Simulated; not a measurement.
# AlBH₄ (singlet): PBE, r2SCAN, PBE0, B3LYP, wB97X-V over a scan of the distance B1–Al2, cc-pVDZ

Aim: run AlBH₄ (singlet) with these functionals over a scan of the distance B1–Al2, and hold them against the top wave-function level at the same points.

Program: an electronic-structure code, Gaussian basis. Level of theory: cc-pVDZ, all electrons in the functionals. These are calculated values, not measurements.

To be run: PBE, r2SCAN, PBE0, B3LYP, wB97X-V, at 1.941 Å; 2.162 Å; 2.372 Å; 3.022 Å; 4.057 Å; 5.982 Å.

8 further runs of the same task are left out: 8 for a known fault of the program.

## 1. What is computed

The geometry derives from a PBE0/def2-TZVP stationary point (not a proven minimum). One bond is set to the value named and the two fragments are kept rigid.

6 atoms, charge 0, spin multiplicity 1.

Atoms are counted from 1 here; the program's logs count them from 0.

Bond lengths: B1–Al2 2.162 Å, B1–H3 1.199 Å, B1–H4 1.199 Å, Al2–H5 1.593 Å, Al2–H6 1.593 Å. Angles: Al2–B1–H3 122.4°, Al2–B1–H4 122.4°, H3–B1–H4 115.2°, B1–Al2–H5 121.6°, B1–Al2–H6 121.6°, H5–Al2–H6 116.8°.

No dispersion term is added; wB97X-V holds VV10 nonlocal correlation. B3LYP takes the VWN-RPA correlation.

The geometry shown and the zero of energy belong to the point 2.162 Å. The yardstick, RCCSDTQ, and other wave-function levels (R restricted, U unrestricted, valence and pair active spaces) come from earlier runs.

## 2. PBE, 1.941 Å

in.yaml reads:

```yaml
crystal:
  periodic: [false, false, false]
  atoms:
    - {symbol: B, position_ang: [0.000000, 0.000000, 1.354984]}
    - {symbol: Al, position_ang: [0.000000, 0.000000, -0.586016]}
    - {symbol: H, position_ang: [0.000000, 1.012208, 1.997798]}
    - {symbol: H, position_ang: [0.000000, -1.012208, 1.997798]}
    - {symbol: H, position_ang: [0.000000, 1.356810, -1.420934]}
    - {symbol: H, position_ang: [0.000000, -1.356810, -1.420934]}
basis:
  gaussian: {orbitals: cc-pVDZ}
hamiltonian: {xc: {name: PBE}}
output: {orbitals: {seedname: orbitals}}
```

Started as:

```bash
> dft run in.yaml --threads 1 --pin off --events-out ev --progress --plain --max-ram 4096MiB --backend cpu
```

What it wrote:

```text
Functional definition: PBE
  name "PBE"
  cite "Perdew, Burke & Ernzerhof, Phys. Rev. Lett. 77, 3865 (1996) doi:10.1103/PhysRevLett.77.3865"
  parent pbe
  parameter kappa = 0.804
  parameter beta = 0.06672455060314922
  exchange = pbe_x(kappa = kappa, mu = beta*pi^2/3)
  correlation = pbe_c(beta = beta)
639 factors; their error is unknown
mean field evaluation 1: about -7328.2431 eV, gradient 2.2e1 eV
mean field evaluation 2: about -7329.0387 eV, gradient 1.8e1 eV
mean field evaluation 4: about -7330.3137 eV, gradient 3.6e-1 eV
mean field evaluation 8: about -7330.2783 eV, gradient 5.1e-3 eV
mean field -7330.27830199 eV, -269.3827589569 hartree, gradient 4.4e-5 eV, S^2 0.000000; 0 other end points of the search recorded, 0 dependent functions left out
reference -7330.27834196 eV, -269.3827604258 hartree; 11, 11 occupied and 41, 41 virtual orbitals, 639 factors
Total energy: -7330.27834196 eV, -269.3827604258 hartree
```

Run time: 0.52 s. Hardware: 1 thread of AMD EPYC 7R13, shared host.

## 3. PBE, 2.162 Å

in.yaml reads:

```yaml
crystal:
  periodic: [false, false, false]
  atoms:
    - {symbol: B, position_ang: [0.000000, 0.000000, 1.508237]}
    - {symbol: Al, position_ang: [0.000000, 0.000000, -0.653807]}
    - {symbol: H, position_ang: [0.000000, 1.012208, 2.151051]}
    - {symbol: H, position_ang: [0.000000, -1.012208, 2.151051]}
    - {symbol: H, position_ang: [0.000000, 1.356810, -1.488725]}
    - {symbol: H, position_ang: [0.000000, -1.356810, -1.488725]}
basis:
  gaussian: {orbitals: cc-pVDZ}
hamiltonian: {xc: {name: PBE}}
output: {orbitals: {seedname: orbitals}}
```

The command is unchanged.

What it wrote (excerpt; [...] marks lines left out):

```text
Functional definition: PBE
  name "PBE"
  cite "Perdew, Burke & Ernzerhof, Phys. Rev. Lett. 77, 3865 (1996) doi:10.1103/PhysRevLett.77.3865"
  parent pbe
[...]
639 factors; their error is unknown
[...]
mean field -7330.63271986 eV, -269.3957835735 hartree, gradient 4.4e-5 eV, S^2 0.000000; 0 other end points of the search recorded, 0 dependent functions left out
reference -7330.63276033 eV, -269.3957850609 hartree; 11, 11 occupied and 41, 41 virtual orbitals, 639 factors
Total energy: -7330.63276033 eV, -269.3957850609 hartree
```

Wall time 0.52 s (1 thread of AMD EPYC 7R13, shared host).

## 4. PBE, 2.372 Å

in.yaml reads:

```yaml
crystal:
  periodic: [false, false, false]
  atoms:
    - {symbol: B, position_ang: [0.000000, 0.000000, 1.653803]}
    - {symbol: Al, position_ang: [0.000000, 0.000000, -0.718197]}
    - {symbol: H, position_ang: [0.000000, 1.012208, 2.296617]}
    - {symbol: H, position_ang: [0.000000, -1.012208, 2.296617]}
    - {symbol: H, position_ang: [0.000000, 1.356810, -1.553115]}
    - {symbol: H, position_ang: [0.000000, -1.356810, -1.553115]}
basis:
  gaussian: {orbitals: cc-pVDZ}
hamiltonian: {xc: {name: PBE}}
output: {orbitals: {seedname: orbitals}}
```

Launched as before.

What it wrote (excerpt; [...] marks lines left out):

```text
Functional definition: PBE
  name "PBE"
  cite "Perdew, Burke & Ernzerhof, Phys. Rev. Lett. 77, 3865 (1996) doi:10.1103/PhysRevLett.77.3865"
  parent pbe
[...]
639 factors; their error is unknown
[...]
mean field -7330.50051286 eV, -269.3909250558 hartree, gradient 1.8e-5 eV, S^2 0.000000; 0 other end points of the search recorded, 0 dependent functions left out
reference -7330.50055388 eV, -269.3909265632 hartree; 11, 11 occupied and 41, 41 virtual orbitals, 639 factors
Total energy: -7330.50055388 eV, -269.3909265632 hartree
```

It took 0.54 s on 1 thread of AMD EPYC 7R13, shared host.

From 2.162 Å: +12.8 kJ/mol.

## 5. PBE, 3.022 Å

in.yaml reads:

```yaml
crystal:
  periodic: [false, false, false]
  atoms:
    - {symbol: B, position_ang: [0.000000, 0.000000, 2.104457]}
    - {symbol: Al, position_ang: [0.000000, 0.000000, -0.917543]}
    - {symbol: H, position_ang: [0.000000, 1.012208, 2.747271]}
    - {symbol: H, position_ang: [0.000000, -1.012208, 2.747271]}
    - {symbol: H, position_ang: [0.000000, 1.356810, -1.752460]}
    - {symbol: H, position_ang: [0.000000, -1.356810, -1.752460]}
basis:
  gaussian: {orbitals: cc-pVDZ}
magnetization: {spin_polarized: true, initial_magnetization: 0}
hamiltonian: {xc: {name: PBE}}
output: {orbitals: {seedname: orbitals}}
```

Launched as before.

What it wrote (excerpt; [...] marks lines left out):

```text
Functional definition: PBE
  name "PBE"
  cite "Perdew, Burke & Ernzerhof, Phys. Rev. Lett. 77, 3865 (1996) doi:10.1103/PhysRevLett.77.3865"
  parent pbe
[...]
639 factors; their error is unknown
[...]
mean field -7329.26886415 eV, -269.3456628008 hartree, gradient 3.9e-5 eV, S^2 0.000000; 1 other end points of the search recorded, 0 dependent functions left out
reference -7329.26890632 eV, -269.3456643505 hartree; 11, 11 occupied and 41, 41 virtual orbitals, 639 factors
Total energy: -7329.26890632 eV, -269.3456643505 hartree
```

Run time: 0.97 s. Hardware: 1 thread of AMD EPYC 7R13, shared host.

From the report: ⟨S²⟩ of the determinant 0.000 (pure singlet: 0.00).

From 2.162 Å: +131.6 kJ/mol.

## 6. PBE, 4.057 Å

in.yaml reads:

```yaml
crystal:
  periodic: [false, false, false]
  atoms:
    - {symbol: B, position_ang: [0.000000, 0.000000, 2.822039]}
    - {symbol: Al, position_ang: [0.000000, 0.000000, -1.234961]}
    - {symbol: H, position_ang: [0.000000, 1.012208, 3.464853]}
    - {symbol: H, position_ang: [0.000000, -1.012208, 3.464853]}
    - {symbol: H, position_ang: [0.000000, 1.356810, -2.069879]}
    - {symbol: H, position_ang: [0.000000, -1.356810, -2.069879]}
basis:
  gaussian: {orbitals: cc-pVDZ}
magnetization: {spin_polarized: true, initial_magnetization: 0}
hamiltonian: {xc: {name: PBE}}
output: {orbitals: {seedname: orbitals}}
```

Same command.

What it wrote (excerpt; [...] marks lines left out):

```text
Functional definition: PBE
  name "PBE"
  cite "Perdew, Burke & Ernzerhof, Phys. Rev. Lett. 77, 3865 (1996) doi:10.1103/PhysRevLett.77.3865"
  parent pbe
[...]
639 factors; their error is unknown
[...]
mean field -7327.74568454 eV, -269.2896869823 hartree, gradient 2.1e-5 eV, S^2 0.592003; 5 other end points of the search recorded, 0 dependent functions left out
reference -7327.74573019 eV, -269.2896886601 hartree; 11, 11 occupied and 41, 41 virtual orbitals, 639 factors
Total energy: -7327.74573019 eV, -269.2896886601 hartree
```

Wall time 2.9 s (1 thread of AMD EPYC 7R13, shared host).

From the report: ⟨S²⟩ of the determinant 0.592 (pure singlet: 0.00). The determinant is far from a pure spin state, so its energy mixes those of several spin states (harmless only where they are near-degenerate, as at dissociation).

From 2.162 Å: +278.6 kJ/mol.

## 7. PBE, 5.982 Å

in.yaml reads:

```yaml
crystal:
  periodic: [false, false, false]
  atoms:
    - {symbol: B, position_ang: [0.000000, 0.000000, 4.156670]}
    - {symbol: Al, position_ang: [0.000000, 0.000000, -1.825330]}
    - {symbol: H, position_ang: [0.000000, 1.012208, 4.799484]}
    - {symbol: H, position_ang: [0.000000, -1.012208, 4.799484]}
    - {symbol: H, position_ang: [0.000000, 1.356810, -2.660247]}
    - {symbol: H, position_ang: [0.000000, -1.356810, -2.660247]}
basis:
  gaussian: {orbitals: cc-pVDZ}
magnetization: {spin_polarized: true, initial_magnetization: 0}
hamiltonian: {xc: {name: PBE}}
output: {orbitals: {seedname: orbitals}}
```

The command is unchanged.

What it wrote (excerpt; [...] marks lines left out):

```text
Functional definition: PBE
  name "PBE"
  cite "Perdew, Burke & Ernzerhof, Phys. Rev. Lett. 77, 3865 (1996) doi:10.1103/PhysRevLett.77.3865"
  parent pbe
[...]
639 factors; their error is unknown
[...]
mean field -7327.45440756 eV, -269.2789827508 hartree, gradient 4.9e-5 eV, S^2 0.996187; 4 other end points of the search recorded, 0 dependent functions left out
reference -7327.45445983 eV, -269.2789846718 hartree; 11, 11 occupied and 41, 41 virtual orbitals, 639 factors
Total energy: -7327.45445983 eV, -269.2789846718 hartree
```

It took 2.8 s on 1 thread of AMD EPYC 7R13, shared host.

From the report: ⟨S²⟩ of the determinant 0.996 (pure singlet: 0.00). The determinant is far from a pure spin state, so its energy mixes those of several spin states (harmless only where they are near-degenerate, as at dissociation).

From 2.162 Å: +306.7 kJ/mol.

## 8. r2SCAN, 1.941 Å

in.yaml reads:

```yaml
crystal:
  periodic: [false, false, false]
  atoms:
    - {symbol: B, position_ang: [0.000000, 0.000000, 1.354984]}
    - {symbol: Al, position_ang: [0.000000, 0.000000, -0.586016]}
    - {symbol: H, position_ang: [0.000000, 1.012208, 1.997798]}
    - {symbol: H, position_ang: [0.000000, -1.012208, 1.997798]}
    - {symbol: H, position_ang: [0.000000, 1.356810, -1.420934]}
    - {symbol: H, position_ang: [0.000000, -1.356810, -1.420934]}
basis:
  gaussian: {orbitals: cc-pVDZ}
hamiltonian: {xc: {name: r2SCAN}}
output: {forces: true}
```

The command is unchanged.

What it wrote (excerpt; [...] marks lines left out):

```text
Functional definition: r2SCAN
  name "r2SCAN"
  cite "Furness, Kaplan, Ning, Perdew & Sun, J. Phys. Chem. Lett. 11, 8208 (2020) doi:10.1021/acs.jpclett.0c02405"
  cite "Furness, Kaplan, Ning, Perdew & Sun, J. Phys. Chem. Lett. 11, 9248 (2020) doi:10.1021/acs.jpclett.0c03077"
  parent r2scan
[...]
639 factors; their error is unknown
[...]
Atom 2 at     0.000000     1.012208     1.997798 Å, force    -0.000000     0.178360     0.267606 eV/Å
Atom 3 at     0.000000    -1.012208     1.997798 Å, force     0.000000    -0.178360     0.267606 eV/Å
Atom 4 at     0.000000     1.356810    -1.420934 Å, force     0.000000     0.095740    -0.128596 eV/Å
Atom 5 at     0.000000    -1.356810    -1.420934 Å, force    -0.000000    -0.095740    -0.128596 eV/Å
Dipole moment:    -0.000000     0.000000     0.176558 e Å
```

It took 1.2 s on 1 thread of AMD EPYC 7R13, shared host.

## 9. r2SCAN, 2.162 Å

in.yaml reads:

```yaml
crystal:
  periodic: [false, false, false]
  atoms:
    - {symbol: B, position_ang: [0.000000, 0.000000, 1.508237]}
    - {symbol: Al, position_ang: [0.000000, 0.000000, -0.653807]}
    - {symbol: H, position_ang: [0.000000, 1.012208, 2.151051]}
    - {symbol: H, position_ang: [0.000000, -1.012208, 2.151051]}
    - {symbol: H, position_ang: [0.000000, 1.356810, -1.488725]}
    - {symbol: H, position_ang: [0.000000, -1.356810, -1.488725]}
basis:
  gaussian: {orbitals: cc-pVDZ}
hamiltonian: {xc: {name: r2SCAN}}
output: {forces: true}
```

Launched as before.

What it wrote (excerpt; [...] marks lines left out):

```text
Functional definition: r2SCAN
  name "r2SCAN"
  cite "Furness, Kaplan, Ning, Perdew & Sun, J. Phys. Chem. Lett. 11, 8208 (2020) doi:10.1021/acs.jpclett.0c02405"
  cite "Furness, Kaplan, Ning, Perdew & Sun, J. Phys. Chem. Lett. 11, 9248 (2020) doi:10.1021/acs.jpclett.0c03077"
  parent r2scan
[...]
639 factors; their error is unknown
[...]
Atom 2 at     0.000000     1.012208     2.151051 Å, force    -0.000000     0.244647     0.156401 eV/Å
Atom 3 at     0.000000    -1.012208     2.151051 Å, force     0.000000    -0.244647     0.156401 eV/Å
Atom 4 at     0.000000     1.356810    -1.488725 Å, force     0.000000     0.085114    -0.058300 eV/Å
Atom 5 at     0.000000    -1.356810    -1.488725 Å, force    -0.000000    -0.085114    -0.058300 eV/Å
Dipole moment:    -0.000000    -0.000000     0.125009 e Å
```

Run time: 1.2 s. Hardware: 1 thread of AMD EPYC 7R13, shared host.

## 10. r2SCAN, 2.372 Å

in.yaml reads:

```yaml
crystal:
  periodic: [false, false, false]
  atoms:
    - {symbol: B, position_ang: [0.000000, 0.000000, 1.653803]}
    - {symbol: Al, position_ang: [0.000000, 0.000000, -0.718197]}
    - {symbol: H, position_ang: [0.000000, 1.012208, 2.296617]}
    - {symbol: H, position_ang: [0.000000, -1.012208, 2.296617]}
    - {symbol: H, position_ang: [0.000000, 1.356810, -1.553115]}
    - {symbol: H, position_ang: [0.000000, -1.356810, -1.553115]}
basis:
  gaussian: {orbitals: cc-pVDZ}
hamiltonian: {xc: {name: r2SCAN}}
output: {forces: true}
```

Launched as before.

What it wrote (excerpt; [...] marks lines left out):

```text
Functional definition: r2SCAN
  name "r2SCAN"
  cite "Furness, Kaplan, Ning, Perdew & Sun, J. Phys. Chem. Lett. 11, 8208 (2020) doi:10.1021/acs.jpclett.0c02405"
  cite "Furness, Kaplan, Ning, Perdew & Sun, J. Phys. Chem. Lett. 11, 9248 (2020) doi:10.1021/acs.jpclett.0c03077"
  parent r2scan
[...]
639 factors; their error is unknown
[...]
Atom 2 at     0.000000     1.012208     2.296617 Å, force     0.000000     0.295454     0.056226 eV/Å
Atom 3 at     0.000000    -1.012208     2.296617 Å, force    -0.000000    -0.295454     0.056226 eV/Å
Atom 4 at     0.000000     1.356810    -1.553115 Å, force    -0.000000     0.083436    -0.009418 eV/Å
Atom 5 at     0.000000    -1.356810    -1.553115 Å, force     0.000000    -0.083436    -0.009418 eV/Å
Dipole moment:     0.000000    -0.000000     0.083595 e Å
```

It took 1.1 s on 1 thread of AMD EPYC 7R13, shared host.

From 2.162 Å: +14.8 kJ/mol.

## 11. r2SCAN, 3.022 Å

in.yaml reads:

```yaml
crystal:
  periodic: [false, false, false]
  atoms:
    - {symbol: B, position_ang: [0.000000, 0.000000, 2.104457]}
    - {symbol: Al, position_ang: [0.000000, 0.000000, -0.917543]}
    - {symbol: H, position_ang: [0.000000, 1.012208, 2.747271]}
    - {symbol: H, position_ang: [0.000000, -1.012208, 2.747271]}
    - {symbol: H, position_ang: [0.000000, 1.356810, -1.752460]}
    - {symbol: H, position_ang: [0.000000, -1.356810, -1.752460]}
basis:
  gaussian: {orbitals: cc-pVDZ}
magnetization: {spin_polarized: true, initial_magnetization: 0}
hamiltonian: {xc: {name: r2SCAN}}
output: {forces: true}
```

The command is unchanged.

What it wrote (excerpt; [...] marks lines left out):

```text
Functional definition: r2SCAN
  name "r2SCAN"
  cite "Furness, Kaplan, Ning, Perdew & Sun, J. Phys. Chem. Lett. 11, 8208 (2020) doi:10.1021/acs.jpclett.0c02405"
  cite "Furness, Kaplan, Ning, Perdew & Sun, J. Phys. Chem. Lett. 11, 9248 (2020) doi:10.1021/acs.jpclett.0c03077"
  parent r2scan
[...]
639 factors; their error is unknown
[...]
Atom 2 at     0.000000     1.012208     2.747271 Å, force    -0.000000     0.424475    -0.178833 eV/Å
Atom 3 at     0.000000    -1.012208     2.747271 Å, force     0.000000    -0.424475    -0.178833 eV/Å
Atom 4 at     0.000000     1.356810    -1.752460 Å, force     0.000000     0.110509     0.067892 eV/Å
Atom 5 at     0.000000    -1.356810    -1.752460 Å, force    -0.000000    -0.110509     0.067892 eV/Å
Dipole moment:     0.000000     0.000000    -0.005339 e Å
```

It took 2.6 s on 1 thread of AMD EPYC 7R13, shared host.

From the report: ⟨S²⟩ of the determinant 0.000 (pure singlet: 0.00).

From 2.162 Å: +141.3 kJ/mol.

## 12. r2SCAN, 4.057 Å

in.yaml reads:

```yaml
crystal:
  periodic: [false, false, false]
  atoms:
    - {symbol: B, position_ang: [0.000000, 0.000000, 2.822039]}
    - {symbol: Al, position_ang: [0.000000, 0.000000, -1.234961]}
    - {symbol: H, position_ang: [0.000000, 1.012208, 3.464853]}
    - {symbol: H, position_ang: [0.000000, -1.012208, 3.464853]}
    - {symbol: H, position_ang: [0.000000, 1.356810, -2.069879]}
    - {symbol: H, position_ang: [0.000000, -1.356810, -2.069879]}
basis:
  gaussian: {orbitals: cc-pVDZ}
magnetization: {spin_polarized: true, initial_magnetization: 0}
hamiltonian: {xc: {name: r2SCAN}}
```

Same command.

What it wrote (excerpt; [...] marks lines left out):

```text
Functional definition: r2SCAN
  name "r2SCAN"
  cite "Furness, Kaplan, Ning, Perdew & Sun, J. Phys. Chem. Lett. 11, 8208 (2020) doi:10.1021/acs.jpclett.0c02405"
  cite "Furness, Kaplan, Ning, Perdew & Sun, J. Phys. Chem. Lett. 11, 9248 (2020) doi:10.1021/acs.jpclett.0c03077"
  parent r2scan
[...]
639 factors; their error is unknown
[...]
mean field -7331.78166850 eV, -269.4380066572 hartree, gradient 1.5e-5 eV, S^2 0.783682; 4 other end points of the search recorded, 0 dependent functions left out
reference -7331.78168548 eV, -269.4380072812 hartree; 11, 11 occupied and 41, 41 virtual orbitals, 639 factors
Total energy: -7331.78168548 eV, -269.4380072812 hartree
```

Run time: 5.5 s. Hardware: 1 thread of AMD EPYC 7R13, shared host.

From the report: ⟨S²⟩ of the determinant 0.784 (pure singlet: 0.00). The determinant is far from a pure spin state, so its energy mixes those of several spin states (harmless only where they are near-degenerate, as at dissociation).

From 2.162 Å: +271.6 kJ/mol.

## 13. r2SCAN, 5.982 Å

in.yaml reads:

```yaml
crystal:
  periodic: [false, false, false]
  atoms:
    - {symbol: B, position_ang: [0.000000, 0.000000, 4.156670]}
    - {symbol: Al, position_ang: [0.000000, 0.000000, -1.825330]}
    - {symbol: H, position_ang: [0.000000, 1.012208, 4.799484]}
    - {symbol: H, position_ang: [0.000000, -1.012208, 4.799484]}
    - {symbol: H, position_ang: [0.000000, 1.356810, -2.660247]}
    - {symbol: H, position_ang: [0.000000, -1.356810, -2.660247]}
basis:
  gaussian: {orbitals: cc-pVDZ}
magnetization: {spin_polarized: true, initial_magnetization: 0}
hamiltonian: {xc: {name: r2SCAN}}
```

Same command.

What it wrote (excerpt; [...] marks lines left out):

```text
Functional definition: r2SCAN
  name "r2SCAN"
  cite "Furness, Kaplan, Ning, Perdew & Sun, J. Phys. Chem. Lett. 11, 8208 (2020) doi:10.1021/acs.jpclett.0c02405"
  cite "Furness, Kaplan, Ning, Perdew & Sun, J. Phys. Chem. Lett. 11, 9248 (2020) doi:10.1021/acs.jpclett.0c03077"
  parent r2scan
[...]
639 factors; their error is unknown
[...]
mean field -7331.54514646 eV, -269.4293146327 hartree, gradient 9.8e-6 eV, S^2 1.001134; 4 other end points of the search recorded, 0 dependent functions left out
reference -7331.54516560 eV, -269.4293153361 hartree; 11, 11 occupied and 41, 41 virtual orbitals, 639 factors
Total energy: -7331.54516560 eV, -269.4293153361 hartree
```

Run time: 6 s. Hardware: 1 thread of AMD EPYC 7R13, shared host.

From the report: ⟨S²⟩ of the determinant 1.001 (pure singlet: 0.00). The determinant is far from a pure spin state, so its energy mixes those of several spin states (harmless only where they are near-degenerate, as at dissociation).

From 2.162 Å: +294.5 kJ/mol.

## 14. PBE0, 1.941 Å

in.yaml reads:

```yaml
crystal:
  periodic: [false, false, false]
  atoms:
    - {symbol: B, position_ang: [0.000000, 0.000000, 1.354984]}
    - {symbol: Al, position_ang: [0.000000, 0.000000, -0.586016]}
    - {symbol: H, position_ang: [0.000000, 1.012208, 1.997798]}
    - {symbol: H, position_ang: [0.000000, -1.012208, 1.997798]}
    - {symbol: H, position_ang: [0.000000, 1.356810, -1.420934]}
    - {symbol: H, position_ang: [0.000000, -1.356810, -1.420934]}
basis:
  gaussian: {orbitals: cc-pVDZ}
hamiltonian: {xc: {name: PBE0}}
output: {forces: true, orbitals: {seedname: orbitals}}
```

Launched as before.

What it wrote (excerpt; [...] marks lines left out):

```text
Functional definition: PBE0
  name "PBE0"
  cite "Adamo & Barone, J. Chem. Phys. 110, 6158 (1999) doi:10.1063/1.478522"
  cite "Perdew, Burke & Ernzerhof, Phys. Rev. Lett. 77, 3865 (1996) doi:10.1103/PhysRevLett.77.3865"
  parent pbe
[...]
483 factors; integrals over basis functions are off by at most 9.3e-4 eV
[...]
Atom 2 at     0.000000     1.012208     1.997798 Å, force     0.000000     0.198625     0.257027 eV/Å
Atom 3 at     0.000000    -1.012208     1.997798 Å, force    -0.000000    -0.198625     0.257027 eV/Å
Atom 4 at     0.000000     1.356810    -1.420934 Å, force     0.000000     0.121711    -0.142000 eV/Å
Atom 5 at     0.000000    -1.356810    -1.420934 Å, force     0.000000    -0.121711    -0.142000 eV/Å
Dipole moment:    -0.000000     0.000000     0.174968 e Å
```

Run time: 0.82 s. Hardware: 1 thread of AMD EPYC 7R13, shared host.

## 15. PBE0, 2.162 Å

in.yaml reads:

```yaml
crystal:
  periodic: [false, false, false]
  atoms:
    - {symbol: B, position_ang: [0.000000, 0.000000, 1.508237]}
    - {symbol: Al, position_ang: [0.000000, 0.000000, -0.653807]}
    - {symbol: H, position_ang: [0.000000, 1.012208, 2.151051]}
    - {symbol: H, position_ang: [0.000000, -1.012208, 2.151051]}
    - {symbol: H, position_ang: [0.000000, 1.356810, -1.488725]}
    - {symbol: H, position_ang: [0.000000, -1.356810, -1.488725]}
basis:
  gaussian: {orbitals: cc-pVDZ}
hamiltonian: {xc: {name: PBE0}}
output: {forces: true, orbitals: {seedname: orbitals}}
```

Same command.

What it wrote (excerpt; [...] marks lines left out):

```text
Functional definition: PBE0
  name "PBE0"
  cite "Adamo & Barone, J. Chem. Phys. 110, 6158 (1999) doi:10.1063/1.478522"
  cite "Perdew, Burke & Ernzerhof, Phys. Rev. Lett. 77, 3865 (1996) doi:10.1103/PhysRevLett.77.3865"
  parent pbe
[...]
485 factors; integrals over basis functions are off by at most 9.7e-4 eV
[...]
Atom 2 at     0.000000     1.012208     2.151051 Å, force    -0.000000     0.263930     0.150022 eV/Å
Atom 3 at     0.000000    -1.012208     2.151051 Å, force     0.000000    -0.263930     0.150022 eV/Å
Atom 4 at     0.000000     1.356810    -1.488725 Å, force    -0.000000     0.110584    -0.071038 eV/Å
Atom 5 at     0.000000    -1.356810    -1.488725 Å, force    -0.000000    -0.110584    -0.071038 eV/Å
Dipole moment:    -0.000000    -0.000000     0.124154 e Å
```

Wall time 0.82 s (1 thread of AMD EPYC 7R13, shared host).

(Continued in part 2 of 3.)
